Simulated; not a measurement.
Cu₃Pd (Cu3Au type, Pm-3m), PBE (plane waves, PAW), all energies at zero smearing, with the estimated change up to a 700 eV cutoff added, with one set of potentials and settings (totals compare only within such a set). Cell of 4 atoms (3 Cu, 1 Pd): -26848.777 eV.

| element | reference phase | E (eV/atom) |
|---|---|---|
| Cu | Fm-3m, 1 atoms in the cell | -6625.1757 |
| Pd | Fm-3m, 1 atoms in the cell | -6972.8544 |

Formation energy per atom, worked out: (-26848.777 − 3×(-6625.1757) − 1×(-6972.8544))/4 = -0.099 eV/atom (-10 kJ per mol of atoms), at 0 K, without zero-point energy or fitted corrections.

Measured, for comparison: ΔH_f (eV/atom) -0.08 [room temperature; 298 K; as given in Amanda Wang, Ryan Kingsbury, Matthew McDermott et al., Scientific Reports (2021), doi:10.1038/s41598-021-94550-5] against -0.10. The calculation is for a static lattice.

The first step of the workflow began from a Materials Project structure, measured or hypothetical; the Crystallography Open Database files this formula in space group No. 221, but the cells were not matched. Whether it is the stable phase at ambient conditions was not checked. Symmetry was held in the PBE relaxation; of distortions, only those at the zone centre were tested. The run is not spin-polarised. The references are the lowest solids computed at this level, not always the standard phases.

Potentials: the later of the program's two PAW sets.
